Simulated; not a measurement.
**Si2HO (quartet): from a generated start to a stationary point**

Where does this start of Si2HO (quartet) end when it is relaxed?

Program: an electronic-structure code, Gaussian basis. Level of theory: UKS PBE0/def2-TZVP. These are calculated values, not measurements.

### Step 1. Where the work starts

4 atoms, charge 0, spin multiplicity 4.

Atoms are counted from 1 here; the program's logs count them from 0.

Bond lengths: Si1–O2 1.595 Å, Si1–H4 1.458 Å, O2–Si3 1.700 Å. Angles: O2–Si1–H4 119.6°, Si1–O2–Si3 165.7°.

Coordinates:

```
Si   -1.5886   -0.1240   -0.0014
O     0.0059   -0.1785   -0.0009
Si    1.6666    0.1838    0.0018
H    -2.2656    1.1676    0.0045
```

The start was built by rule and, where that kept it together, relaxed with GFN2-xTB. Sticks and bond lists go by distance. 

### Step 2. Relaxation

in.yaml reads:

```yaml
crystal:
  periodic: [false, false, false]
  atoms:
    - {symbol: Si, position_ang: [-1.588613, -0.124034, -0.001432]}
    - {symbol: O, position_ang: [0.005908, -0.178482, -0.000868]}
    - {symbol: Si, position_ang: [1.666555, 0.183806, 0.001764]}
    - {symbol: H, position_ang: [-2.265602, 1.167588, 0.004523]}
basis:
  gaussian: {orbitals: def2-TZVP}
magnetization: {spin_polarized: true, initial_magnetization: 3}
hamiltonian: {xc: pbe0}
relax: {f_tol: 0.004, max_steps: 80}
```

Launch:

```console
> dft run in.yaml --threads 1 --pin off --events-out ev --progress --plain --max-ram 2176MiB
```

The program printed:

```text
Functional definition: PBE0
  name "PBE0"
  cite "Adamo & Barone, J. Chem. Phys. 110, 6158 (1999) doi:10.1063/1.478522"
  cite "Perdew, Burke & Ernzerhof, Phys. Rev. Lett. 77, 3865 (1996) doi:10.1103/PhysRevLett.77.3865"
  parent pbe
  parameter a = 0.25
  parameter kappa = 0.804
  parameter beta = 0.06672455060314922
  exchange = (1 - a)*pbe_x(kappa = kappa, mu = beta*pi^2/3) + a*exact_x
  correlation = pbe_c(beta = beta)
731 factors; their error is unknown
mean field evaluation 1: about -17802.8052 eV, gradient 3.8e1 eV
mean field evaluation 2: about -17776.5475 eV, gradient 8.7e1 eV
mean field evaluation 4: about -17807.8633 eV, gradient 1.6e0 eV
mean field evaluation 8: about -17807.8845 eV, gradient 8.0e-2 eV
mean field evaluation 16: about -17807.9570 eV, gradient 6.8e-5 eV
mean field -17807.95700904 eV, -654.4303494153 hartree, gradient 8.9e-6 eV, S^2 3.761548; 1 other end points of the search recorded, 0 dependent functions left out
the calculation of the forces begins
reference -17807.95703682 eV, -654.4303504363 hartree; 20, 17 occupied and 91, 94 virtual orbitals, 731 factors
relax step   1: F+E_penalty+E_count = -17807.95700904 eV  Δ(F+E_penalty+E_count) = +0.000e0 eV  max|allowed force component| = 1.911e0 eV/Å  Δτ_max = 0.0000 Å  (62 SCF iters, accepted)
these checks for a lower state are left out or cut short: starts, cluster_reference, orbital_swaps, neighbouring_geometries, increment
731 factors; their error is unknown
mean field evaluation 32: about -17807.9934 eV, gradient 8.8e-2 eV
mean field -17807.99340501 eV, -654.4316869425 hartree, gradient 2.8e-6 eV, S^2 3.761425; 0 other end points of the search recorded, 0 dependent functions left out
the calculation of the forces begins
reference -17807.99343269 eV, -654.4316879601 hartree; 20, 17 occupied and 91, 94 virtual orbitals, 731 factors
relax step   2: F+E_penalty+E_count = -17807.99340501 eV  Δ(F+E_penalty+E_count) = -3.640e-2 eV  max|allowed force component| = 1.319e0 eV/Å  Δτ_max = 0.0171 Å  (52 SCF iters, accepted)
these checks for a lower state are left out or cut short: starts, cluster_reference, orbital_swaps, neighbouring_geometries, increment
731 factors; their error is unknown
mean field -17808.01535823 eV, -654.4324937087 hartree, gradient 3.8e-6 eV, S^2 3.761036; 0 other end points of the search recorded, 0 dependent functions left out
the calculation of the forces begins
reference -17808.01538581 eV, -654.4324947220 hartree; 20, 17 occupied and 91, 94 virtual orbitals, 731 factors
relax step   3: F+E_penalty+E_count = -17808.01535823 eV  Δ(F+E_penalty+E_count) = -2.195e-2 eV  max|allowed force component| = 9.064e-2 eV/Å  Δτ_max = 0.0219 Å  (48 SCF iters, accepted)
these checks for a lower state are left out or cut short: starts, cluster_reference, orbital_swaps, neighbouring_geometries, increment
731 factors; their error is unknown
mean field evaluation 64: about -17808.0156 eV, gradient 2.8e-5 eV
mean field -17808.01561541 eV, -654.4325031598 hartree, gradient 5.5e-6 eV, S^2 3.761029; 0 other end points of the search recorded, 0 dependent functions left out
the calculation of the forces begins
reference -17808.01564304 eV, -654.4325041753 hartree; 20, 17 occupied and 91, 94 virtual orbitals, 731 factors
relax step   4: F+E_penalty+E_count = -17808.01561541 eV  Δ(F+E_penalty+E_count) = -2.572e-4 eV  max|allowed force component| = 5.122e-2 eV/Å  Δτ_max = 0.0097 Å  (50 SCF iters, accepted)
these checks for a lower state are left out or cut short: starts, cluster_reference, orbital_swaps, neighbouring_geometries, increment
731 factors; their error is unknown
mean field -17808.01564262 eV, -654.4325041597 hartree, gradient 4.6e-6 eV, S^2 3.761017; 0 other end points of the search recorded, 0 dependent functions left out
the calculation of the forces begins
reference -17808.01567027 eV, -654.4325051758 hartree; 20, 17 occupied and 91, 94 virtual orbitals, 731 factors
relax step   5: F+E_penalty+E_count = -17808.01564262 eV  Δ(F+E_penalty+E_count) = -2.721e-5 eV  max|allowed force component| = 5.650e-2 eV/Å  Δτ_max = 0.0044 Å  (50 SCF iters, accepted)
these checks for a lower state are left out or cut short: starts, cluster_reference, orbital_swaps, neighbouring_geometries, increment
731 factors; their error is unknown
mean field -17808.01572610 eV, -654.4325072277 hartree, gradient 5.2e-6 eV, S^2 3.761029; 0 other end points of the search recorded, 0 dependent functions left out
the calculation of the forces begins
reference -17808.01575377 eV, -654.4325082445 hartree; 20, 17 occupied and 91, 94 virtual orbitals, 731 factors
relax step   6: F+E_penalty+E_count = -17808.01572610 eV  Δ(F+E_penalty+E_count) = -8.349e-5 eV  max|allowed force component| = 1.317e-2 eV/Å  Δτ_max = 0.0092 Å  (50 SCF iters, accepted)
these checks for a lower state are left out or cut short: starts, cluster_reference, orbital_swaps, neighbouring_geometries, increment
731 factors; their error is unknown
mean field evaluation 96: about -17808.0157 eV, gradient 8.7e-2 eV
mean field -17808.01575192 eV, -654.4325081764 hartree, gradient 4.6e-6 eV, S^2 3.761015; 0 other end points of the search recorded, 0 dependent functions left out
the calculation of the forces begins
reference -17808.01577960 eV, -654.4325091938 hartree; 20, 17 occupied and 91, 94 virtual orbitals, 731 factors
relax step   7: F+E_penalty+E_count = -17808.01575192 eV  Δ(F+E_penalty+E_count) = -2.581e-5 eV  max|allowed force component| = 6.828e-4 eV/Å  Δτ_max = 0.0046 Å  (49 SCF iters, accepted)
731 factors; their error is unknown
mean field evaluation 128: about -17808.0158 eV, gradient 7.0e-6 eV
mean field -17808.01575192 eV, -654.4325081764 hartree, gradient 4.6e-6 eV, S^2 3.761015; 2 other end points of the search recorded, 0 dependent functions left out
the calculation of the forces begins
reference -17808.01577960 eV, -654.4325091938 hartree; 20, 17 occupied and 91, 94 virtual orbitals, 731 factors
Total energy: -17808.01577960 eV, -654.4325091938 hartree
Atom 0 at    -1.603030    -0.157896    -0.001605 Å, force     0.000040     0.000580     0.000003 eV/Å
Atom 1 at     0.029235    -0.206553    -0.000993 Å, force     0.000395    -0.000505    -0.000002 eV/Å
Atom 2 at     1.628051     0.212883     0.001886 Å, force    -0.000683     0.000217     0.000001 eV/Å
Atom 3 at    -2.236008     1.200445     0.004699 Å, force     0.000247    -0.000292    -0.000001 eV/Å
Dipole moment:    -0.203686     0.008217    -0.000066 e Å
```

Wall time 59 s (1 thread of Arm Neoverse V2, shared host); peak memory 0.31 GiB.

Relaxation path:

```csv
step,energy from step 1 (eV),largest force component (eV/Å)
1,0.0000,1.9108
2,-0.0364,1.3192
3,-0.0583,0.0906
4,-0.0586,0.0512
5,-0.0586,0.0565
6,-0.0587,0.0132
7,-0.0587,0.0007
```

Bond lengths before and after, largest changes first:

```csv
bond,before (Å),after (Å),change (Å)
O2–Si3,1.700,1.653,-0.047
Si1–H4,1.458,1.499,+0.040
Si1–O2,1.595,1.633,+0.038
```

Mulliken charges at the end point, from the report:

```csv
atom,value (e)
Si1,0.13
O2,-0.27
Si3,0.09
H4,0.05
```

At the end: Bond lengths: Si1–O2 1.633 Å, Si1–H4 1.499 Å, O2–Si3 1.653 Å. Angles: O2–Si1–H4 116.7°, Si1–O2–Si3 163.6°.

### Step 3. Results

| quantity | value |
| --- | --- |
| steps | 7 |
| energy gained | 0.059 eV |
| shift from the start (rms) | 0.042 Å |
| total energy | -17808.0158 eV |
| dipole moment | 0.98 D |
| ⟨S²⟩ | 3.761 |

The bonds of the start are those of the end. O2–Si3 went from 1.700 to 1.653 Å. No vibrations were run, so this is a stationary point, not a proven minimum, and this spin need not be the ground state's.
